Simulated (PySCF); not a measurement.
# H5Si: levels of theory, part 3 of 4

Aim: for H5Si, compare levels of theory; the runs are relaxation and vibrations and intensities.

PySCF 2.14.0; relaxation, HF, aug-cc-pvtz, and further levels as typed in the inputs.

### 4 Relaxation: relaxation, pbe, aug-cc-pvtz

run.py reads:

```python
from pyscf import gto, dft
from pyscf.geomopt.geometric_solver import optimize
mol = gto.M(atom="mol.xyz", basis="aug-cc-pvtz", charge=1, verbose=4)
mf = dft.RKS(mol, xc="pbe").density_fit().run(conv_tol=1e-9)
m = optimize(mf, maxsteps=60)
print("optimised structure (A):")
for k in range(m.natm): print(m.atom_symbol(k), *(f"{x:.8f}" for x in m.atom_coords(unit="A")[k]))
```

Run with:

```bash
$ python run.py
```

The log of the run:

```text
[INPUT] num. atoms = 6
[INPUT] num. electrons = 18
[INPUT] charge = 1
[INPUT] spin (= nelec alpha-beta = 2S) = 0
[INPUT] symmetry False subgroup None
[INPUT] Mole.unit = angstrom
[INPUT] Symbol           X                Y                Z      unit          X                Y                Z       unit  Magmom
[INPUT]  1 Si     0.017886000000   0.004365000000   0.000965000000 AA    0.033799641464   0.008248654534   0.001823585710 Bohr   0.0
[INPUT]  2 H      1.441365000000  -0.002774000000  -0.103548000000 AA    2.723785095534  -0.005242100270  -0.195677360746 Bohr   0.0
[INPUT]  3 H     -0.730827000000   1.258090000000  -0.100438000000 AA   -1.381062874438   2.377445540054  -0.189800312499 Bohr   0.0
[INPUT]  4 H     -0.734772000000  -1.277499000000  -0.091154000000 AA   -1.388517843999  -2.414123234406  -0.172256095159 Bohr   0.0
[INPUT]  5 H      0.398813000000   0.017096000000   1.920500000000 AA    0.753647344916   0.032306757826   3.629219022227 Bohr   0.0
[INPUT]  6 H     -0.394047000000  -0.005454000000   1.904535000000 AA   -0.744640910206  -0.010306566283   3.599049544649 Bohr   0.0

nuclear repulsion = 25.3822430165507
number of shells = 58
number of NR pGTOs = 200
number of NR cGTOs = 165
basis = aug-cc-pvtz
ecp = {}

******** <class 'pyscf.df.df_jk.DFRKS'> ********
method = DFRKS
initial guess = minao
damping factor = 0
level_shift factor = 0
DIIS = <class 'pyscf.scf.diis.CDIIS'>
diis_start_cycle = 1
diis_space = 8
diis_damp = 0
SCF conv_tol = 1e-09
SCF conv_tol_grad = None
SCF max_cycles = 50
direct_scf = False
XC library pyscf.dft.libxc version 7.0.0
    S. Lehtola, C. Steigemann, M. J.T. Oliveira, and M. A.L. Marques.,  SoftwareX 7, 1–5 (2018)
XC functionals = pbe
    J. P. Perdew, K. Burke, and M. Ernzerhof.,  Phys. Rev. Lett. 77, 3865 (1996)
    J. P. Perdew, K. Burke, and M. Ernzerhof.,  Phys. Rev. Lett. 78, 1396 (1997)
    J. P. Perdew, K. Burke, and M. Ernzerhof.,  Phys. Rev. Lett. 77, 3865 (1996)
    J. P. Perdew, K. Burke, and M. Ernzerhof.,  Phys. Rev. Lett. 78, 1396 (1997)
radial grids:
    Treutler-Ahlrichs [JCP 102, 346 (1995); DOI:10.1063/1.469408] (M4) radial grids

becke partition: Becke, JCP 88, 2547 (1988); DOI:10.1063/1.454033
pruning grids: <function nwchem_prune at 0x7f01b2765120>
grids dens level: 3
symmetrized grids: False
atomic radii adjust function: <function treutler_atomic_radii_adjust at 0x7f01b2765da0>
small_rho_cutoff = 0
Set gradient conv threshold to 3.16228e-05
Initial guess from minao.
tot grids = 68224
init E= -291.981999708121
  HOMO = -0.361847783768227  LUMO = -0.105865065715004  gap/eV = 6.96564
cycle= 1 E= -291.957547783766  delta_E= 0.0245  |g|= 0.229  |ddm|= 1.76
  HOMO = -0.594249273233252  LUMO = -0.369678595471143  gap/eV = 6.11088
cycle= 2 E= -291.962954992918  delta_E= -0.00541  |g|=  0.2  |ddm|= 0.64
  HOMO = -0.576675677474238  LUMO = -0.339370901803565  gap/eV = 6.45739
cycle= 3 E= -291.973023925965  delta_E= -0.0101  |g|= 0.00787  |ddm|= 0.223
  HOMO = -0.57560177172894  LUMO = -0.337374693460544  gap/eV = 6.48249
cycle= 4 E= -291.973044060633  delta_E= -2.01e-05  |g|= 0.00254  |ddm|= 0.0177
  HOMO = -0.575358781361329  LUMO = -0.337354976820103  gap/eV = 6.47641
cycle= 5 E= -291.973047013466  delta_E= -2.95e-06  |g|= 0.000692  |ddm|= 0.00493
  HOMO = -0.575426306988182  LUMO = -0.337456984561929  gap/eV = 6.47548
cycle= 6 E= -291.973047245278  delta_E= -2.32e-07  |g|= 0.000132  |ddm|= 0.00112
  HOMO = -0.575450562036464  LUMO = -0.337462478130942  gap/eV = 6.47599
cycle= 7 E= -291.973047252712  delta_E= -7.43e-09  |g|= 1.59e-05  |ddm|= 0.000147
  HOMO = -0.575445771787033  LUMO = -0.337458996245948  gap/eV = 6.47595
cycle= 8 E= -291.973047252811  delta_E= -9.85e-11  |g|= 2.33e-06  |ddm|= 2.45e-05
  HOMO = -0.575446039846541  LUMO = -0.337459371658098  gap/eV = 6.47595
Extra cycle  E= -291.973047252811  delta_E= -1.14e-13  |g|= 2.04e-06  |ddm|= 5.34e-06
converged SCF energy = -291.973047252811
Create scanner for <class 'pyscf.df.grad.rks.Gradients'>
Create scanner for <class 'pyscf.df.df_jk.DFRKS'>

Geometry optimization cycle 1
Cartesian coordinates (Angstrom)
 Atom        New coordinates             dX        dY        dZ
  Si   0.017886   0.004365   0.000965    0.000000  0.000000  0.000000
   H   1.441365  -0.002774  -0.103548    0.000000  0.000000  0.000000
   H  -0.730827   1.258090  -0.100438    0.000000  0.000000  0.000000
   H  -0.734772  -1.277499  -0.091154    0.000000  0.000000  0.000000
   H   0.398813   0.017096   1.920500   -0.000000  0.000000  0.000000
   H  -0.394047  -0.005454   1.904535    0.000000  0.000000  0.000000

WARN: Mole.unit (angstrom) is changed to Bohr

New geometry
   1 Si     0.017886000000   0.004365000000   0.000965000000 AA    0.033799641464   0.008248654534   0.001823585710 Bohr
   2 H      1.441365000000  -0.002774000000  -0.103548000000 AA    2.723785095534  -0.005242100270  -0.195677360746 Bohr
   3 H     -0.730827000000   1.258090000000  -0.100438000000 AA   -1.381062874438   2.377445540054  -0.189800312499 Bohr
   4 H     -0.734772000000  -1.277499000000  -0.091154000000 AA   -1.388517843999  -2.414123234406  -0.172256095159 Bohr
   5 H      0.398813000000   0.017096000000   1.920500000000 AA    0.753647344916   0.032306757826   3.629219022227 Bohr
   6 H     -0.394047000000  -0.005454000000   1.904535000000 AA   -0.744640910206  -0.010306566283   3.599049544649 Bohr

******** <class 'pyscf.scf.hf.DFRKS_Scanner'> ********
method = DFRKS_Scanner
initial guess = minao
damping factor = 0
level_shift factor = 0
DIIS = <class 'pyscf.scf.diis.CDIIS'>
diis_start_cycle = 1
diis_space = 8
diis_damp = 0
SCF conv_tol = 1e-09
SCF conv_tol_grad = None
SCF max_cycles = 50
direct_scf = False
XC library pyscf.dft.libxc version 7.0.0
    S. Lehtola, C. Steigemann, M. J.T. Oliveira, and M. A.L. Marques.,  SoftwareX 7, 1–5 (2018)
XC functionals = pbe
    J. P. Perdew, K. Burke, and M. Ernzerhof.,  Phys. Rev. Lett. 77, 3865 (1996)
    J. P. Perdew, K. Burke, and M. Ernzerhof.,  Phys. Rev. Lett. 78, 1396 (1997)
    J. P. Perdew, K. Burke, and M. Ernzerhof.,  Phys. Rev. Lett. 77, 3865 (1996)
    J. P. Perdew, K. Burke, and M. Ernzerhof.,  Phys. Rev. Lett. 78, 1396 (1997)
radial grids:
    Treutler-Ahlrichs [JCP 102, 346 (1995); DOI:10.1063/1.469408] (M4) radial grids

becke partition: Becke, JCP 88, 2547 (1988); DOI:10.1063/1.454033
pruning grids: <function nwchem_prune at 0x7f01b2765120>
grids dens level: 3
symmetrized grids: False
atomic radii adjust function: <function treutler_atomic_radii_adjust at 0x7f01b2765da0>
small_rho_cutoff = 0
Set gradient conv threshold to 3.16228e-05
tot grids = 68224
init E= -291.973047252811
  HOMO = -0.575445656449089  LUMO = -0.337458971428196  gap/eV = 6.47595
cycle= 1 E= -291.973047252811  delta_E= 3.41e-13  |g|= 1.88e-06  |ddm|= 4.42e-06
  HOMO = -0.575446050281963  LUMO = -0.337459340184027  gap/eV = 6.47595
Extra cycle  E= -291.973047252812  delta_E= -1.14e-12  |g|= 1.7e-06  |ddm|= 3.86e-06
converged SCF energy = -291.973047252812

******** <class 'pyscf.grad.rhf.Gradients_Scanner'> for <class 'pyscf.scf.hf.DFRKS_Scanner'> ********
unit = Eh/Bohr
grid_response = False
--------------- DFRKS_Scanner gradients ---------------
         x                y                z
0 Si     0.0233267822     0.0083969398    -0.0091441894
1 H    -0.0227045646    -0.0002315343     0.0012600016
2 H     0.0024600177    -0.0064857533     0.0015202859
3 H    -0.0019193853    -0.0016284209     0.0009189018
4 H     0.0011136572    -0.0000385190     0.0030103128
5 H    -0.0022757398    -0.0000130921     0.0024340647
----------------------------------------------
cycle 1: E = -291.973047253  dE = -291.973  norm(grad) = 0.035978

Geometry optimization cycle 2
Cartesian coordinates (Angstrom)
 Atom        New coordinates             dX        dY        dZ
  Si  -0.038565  -0.043166   0.194937   -0.056451 -0.047531  0.193972
   H   1.421049   0.061890  -0.070926   -0.020316  0.064664  0.032622
   H  -0.674070   1.264718  -0.098993    0.056757  0.006628  0.001445
   H  -0.763990  -1.303429  -0.088683   -0.029218 -0.025930  0.002471
[... 364 lines left out ...]
  HOMO = -0.576303850321854  LUMO = -0.326898580888114  gap/eV = 6.78666
cycle= 3 E= -291.975030784267  delta_E= -4.89e-06  |g|= 0.000341  |ddm|= 0.00517
  HOMO = -0.576315076011443  LUMO = -0.326903929065626  gap/eV = 6.78682
cycle= 4 E= -291.975030828904  delta_E= -4.46e-08  |g|= 3.24e-05  |ddm|= 0.000465
  HOMO = -0.576319994586814  LUMO = -0.32690830726533  gap/eV = 6.78684
cycle= 5 E= -291.975030829321  delta_E= -4.17e-10  |g|= 7.66e-06  |ddm|= 6.02e-05
  HOMO = -0.576320660459586  LUMO = -0.326908414178153  gap/eV = 6.78685
Extra cycle  E= -291.975030829329  delta_E= -8.07e-12  |g|= 6.56e-06  |ddm|= 2.15e-05
converged SCF energy = -291.975030829329

******** <class 'pyscf.grad.rhf.Gradients_Scanner'> for <class 'pyscf.scf.hf.DFRKS_Scanner'> ********
unit = Eh/Bohr
grid_response = False
--------------- DFRKS_Scanner gradients ---------------
         x                y                z
0 Si    -0.0001084280    -0.0002608924    -0.0000990436
1 H    -0.0004225636     0.0002345009     0.0000910434
2 H     0.0002200325    -0.0001390846    -0.0000745668
3 H    -0.0000752728     0.0001189117    -0.0001148858
4 H     0.0005544302     0.0000540425     0.0006587775
5 H    -0.0001668584    -0.0000074689    -0.0004619134
----------------------------------------------
cycle 6: E = -291.975030829  dE = -1.78197e-05  norm(grad) = 0.00119305

Geometry optimization cycle 7
Cartesian coordinates (Angstrom)
 Atom        New coordinates             dX        dY        dZ
  Si  -0.020557  -0.002988   0.053916    0.002193  0.001259  0.001571
   H   1.461273  -0.000824  -0.048262    0.003419 -0.001661  0.000438
   H  -0.749688   1.279782  -0.090411   -0.000292  0.000782  0.001734
   H  -0.747987  -1.287938  -0.076424    0.002839  0.000790  0.002489
   H   0.411893   0.014720   1.866409   -0.002843 -0.000608 -0.008931
   H  -0.381903  -0.005999   1.892165   -0.001259  0.000023  0.005825
New geometry
   1 Si    -0.020557429742  -0.002987891669   0.053915857856 AA   -0.038847912037  -0.005646296945   0.101886205119 Bohr
   2 H      1.461273099665  -0.000824265045  -0.048262005897 AA    2.761405951560  -0.001557635189  -0.091201973367 Bohr
   3 H     -0.749688247304   1.279782081444  -0.090411172667 AA   -1.416705466210   2.418437633054  -0.170852354941 Bohr
   4 H     -0.747987218924  -1.287937762628  -0.076423759962 AA   -1.413490988442  -2.433849636853  -0.144419975737 Bohr
   5 H      0.411892657230   0.014719733959   1.866409410636 AA    0.778364314884   0.027816265810   3.527002622412 Bohr
   6 H     -0.381902960259  -0.005998657539   1.892164682669 AA   -0.721692001050  -0.011335819863   3.575673032819 Bohr

******** <class 'pyscf.scf.hf.DFRKS_Scanner'> ********
method = DFRKS_Scanner
initial guess = minao
damping factor = 0
level_shift factor = 0
DIIS = <class 'pyscf.scf.diis.CDIIS'>
diis_start_cycle = 1
diis_space = 8
diis_damp = 0
SCF conv_tol = 1e-09
SCF conv_tol_grad = None
SCF max_cycles = 50
direct_scf = False
XC library pyscf.dft.libxc version 7.0.0
    S. Lehtola, C. Steigemann, M. J.T. Oliveira, and M. A.L. Marques.,  SoftwareX 7, 1–5 (2018)
XC functionals = pbe
    J. P. Perdew, K. Burke, and M. Ernzerhof.,  Phys. Rev. Lett. 77, 3865 (1996)
    J. P. Perdew, K. Burke, and M. Ernzerhof.,  Phys. Rev. Lett. 78, 1396 (1997)
    J. P. Perdew, K. Burke, and M. Ernzerhof.,  Phys. Rev. Lett. 77, 3865 (1996)
    J. P. Perdew, K. Burke, and M. Ernzerhof.,  Phys. Rev. Lett. 78, 1396 (1997)
radial grids:
    Treutler-Ahlrichs [JCP 102, 346 (1995); DOI:10.1063/1.469408] (M4) radial grids

becke partition: Becke, JCP 88, 2547 (1988); DOI:10.1063/1.454033
pruning grids: <function nwchem_prune at 0x7f01b2765120>
grids dens level: 3
symmetrized grids: False
atomic radii adjust function: <function treutler_atomic_radii_adjust at 0x7f01b2765da0>
small_rho_cutoff = 0
Set gradient conv threshold to 3.16228e-05
tot grids = 68224
init E= -291.974621816861
  HOMO = -0.576802308738388  LUMO = -0.326808089514372  gap/eV = 6.80269
cycle= 1 E= -291.975039556537  delta_E= -0.000418  |g|= 0.00185  |ddm|= 0.0233
  HOMO = -0.575903701449714  LUMO = -0.326383446755224  gap/eV = 6.78979
cycle= 2 E= -291.975040162013  delta_E= -6.05e-07  |g|= 0.00148  |ddm|= 0.00608
  HOMO = -0.576216853792541  LUMO = -0.326515290434994  gap/eV = 6.79473
cycle= 3 E= -291.975041160637  delta_E= -9.99e-07  |g|= 0.000158  |ddm|= 0.00231
  HOMO = -0.576216424891142  LUMO = -0.326508158294803  gap/eV = 6.79491
cycle= 4 E= -291.975041168838  delta_E= -8.2e-09  |g|= 1e-05  |ddm|= 0.000207
  HOMO = -0.576217189335899  LUMO = -0.326509455010823  gap/eV = 6.79489
cycle= 5 E= -291.975041168875  delta_E= -3.75e-11  |g|= 2.17e-06  |ddm|= 2.5e-05
  HOMO = -0.576217011323471  LUMO = -0.32650919222632  gap/eV = 6.79490
Extra cycle  E= -291.975041168875  delta_E= 1.14e-13  |g|= 1.69e-06  |ddm|= 5.96e-06
converged SCF energy = -291.975041168875

******** <class 'pyscf.grad.rhf.Gradients_Scanner'> for <class 'pyscf.scf.hf.DFRKS_Scanner'> ********
unit = Eh/Bohr
grid_response = False
--------------- DFRKS_Scanner gradients ---------------
         x                y                z
0 Si     0.0001624086    -0.0002415222     0.0002421353
1 H    -0.0000100402     0.0000844674    -0.0000401944
2 H    -0.0000404699     0.0000741395    -0.0000508862
3 H    -0.0000556439     0.0000809151    -0.0000329221
4 H    -0.0003826681     0.0000002189    -0.0001522225
5 H     0.0003277765     0.0000018010     0.0000334446
----------------------------------------------
cycle 7: E = -291.975041169  dE = -1.03395e-05  norm(grad) = 0.000671422

Geometry optimization cycle 8
Cartesian coordinates (Angstrom)
 Atom        New coordinates             dX        dY        dZ
  Si  -0.020564  -0.002296   0.052781   -0.000007  0.000691 -0.001135
   H   1.461404  -0.001648  -0.048422    0.000131 -0.000824 -0.000160
   H  -0.750551   1.279850  -0.090236   -0.000863  0.000068  0.000175
   H  -0.747616  -1.287808  -0.076225    0.000371  0.000130  0.000199
   H   0.412568   0.014565   1.867761    0.000675 -0.000154  0.001352
   H  -0.382418  -0.005877   1.891285   -0.000516  0.000121 -0.000880
New geometry
   1 Si    -0.020564117368  -0.002296469084   0.052781285764 AA   -0.038860549820  -0.004339697622   0.099742174595 Bohr
   2 H      1.461404270548  -0.001648407439  -0.048422107430 AA    2.761653828605  -0.003115038602  -0.091504521417 Bohr
   3 H     -0.750550939821   1.279850322671  -0.090236301717 AA   -1.418335718797   2.418566590285  -0.170521896739 Bohr
   4 H     -0.747616377588  -1.287807899988  -0.076225105840 AA   -1.412790199881  -2.433604232028  -0.144044573854 Bohr
   5 H      0.412567625995   0.014565360484   1.867761406771 AA    0.779639820993   0.027524542220   3.529557524830 Bohr
   6 H     -0.382418482244  -0.005877313143   1.891284930196 AA   -0.722666196413  -0.011106512188   3.574010541587 Bohr

******** <class 'pyscf.scf.hf.DFRKS_Scanner'> ********
method = DFRKS_Scanner
initial guess = minao
damping factor = 0
level_shift factor = 0
DIIS = <class 'pyscf.scf.diis.CDIIS'>
diis_start_cycle = 1
diis_space = 8
diis_damp = 0
SCF conv_tol = 1e-09
SCF conv_tol_grad = None
SCF max_cycles = 50
direct_scf = False
XC library pyscf.dft.libxc version 7.0.0
    S. Lehtola, C. Steigemann, M. J.T. Oliveira, and M. A.L. Marques.,  SoftwareX 7, 1–5 (2018)
XC functionals = pbe
    J. P. Perdew, K. Burke, and M. Ernzerhof.,  Phys. Rev. Lett. 77, 3865 (1996)
    J. P. Perdew, K. Burke, and M. Ernzerhof.,  Phys. Rev. Lett. 78, 1396 (1997)
    J. P. Perdew, K. Burke, and M. Ernzerhof.,  Phys. Rev. Lett. 77, 3865 (1996)
    J. P. Perdew, K. Burke, and M. Ernzerhof.,  Phys. Rev. Lett. 78, 1396 (1997)
radial grids:
    Treutler-Ahlrichs [JCP 102, 346 (1995); DOI:10.1063/1.469408] (M4) radial grids

becke partition: Becke, JCP 88, 2547 (1988); DOI:10.1063/1.454033
pruning grids: <function nwchem_prune at 0x7f01b2765120>
grids dens level: 3
symmetrized grids: False
atomic radii adjust function: <function treutler_atomic_radii_adjust at 0x7f01b2765da0>
small_rho_cutoff = 0
Set gradient conv threshold to 3.16228e-05
tot grids = 68224
init E= -291.97523365302
  HOMO = -0.576055266034215  LUMO = -0.326551277652912  gap/eV = 6.78935
cycle= 1 E= -291.975041744074  delta_E= 0.000192  |g|= 0.000665  |ddm|= 0.0058
  HOMO = -0.576324930153023  LUMO = -0.326712454443656  gap/eV = 6.79230
cycle= 2 E= -291.975041785422  delta_E= -4.13e-08  |g|= 0.000608  |ddm|= 0.00211
  HOMO = -0.576239899698699  LUMO = -0.326664989795978  gap/eV = 6.79128
cycle= 3 E= -291.975041953064  delta_E= -1.68e-07  |g|= 2.15e-05  |ddm|= 0.000809
  HOMO = -0.57623472499226  LUMO = -0.326664291055186  gap/eV = 6.79116
cycle= 4 E= -291.975041953211  delta_E= -1.46e-10  |g|= 3.63e-06  |ddm|= 4.55e-05
  HOMO = -0.576234515476812  LUMO = -0.326663318877025  gap/eV = 6.79118
Extra cycle  E= -291.975041953212  delta_E= -1.02e-12  |g|= 3.01e-06  |ddm|= 8.85e-06
converged SCF energy = -291.975041953212

******** <class 'pyscf.grad.rhf.Gradients_Scanner'> for <class 'pyscf.scf.hf.DFRKS_Scanner'> ********
unit = Eh/Bohr
grid_response = False
--------------- DFRKS_Scanner gradients ---------------
         x                y                z
0 Si     0.0000902537     0.0000127481    -0.0000323392
1 H     0.0000210003     0.0000069136     0.0000071162
2 H    -0.0000416710    -0.0000236220     0.0000005855
3 H    -0.0000573534     0.0000131353     0.0000124608
4 H     0.0002454858     0.0000049649    -0.0000136389
5 H    -0.0002563506    -0.0000141281     0.0000251253
----------------------------------------------
cycle 8: E = -291.975041953  dE = -7.84337e-07  norm(grad) = 0.000377923
optimised structure (A):
Si -0.02056412 -0.00229647 0.05278129
H 1.46140427 -0.00164841 -0.04842211
H -0.75055094 1.27985032 -0.09023630
H -0.74761638 -1.28780790 -0.07622511
H 0.41256763 0.01456536 1.86776141
H -0.38241848 -0.00587731 1.89128493
```

It took 68 s on 1 thread of Intel Xeon at 2.30GHz, shared host.

(Part 3 of 4 ends here.)
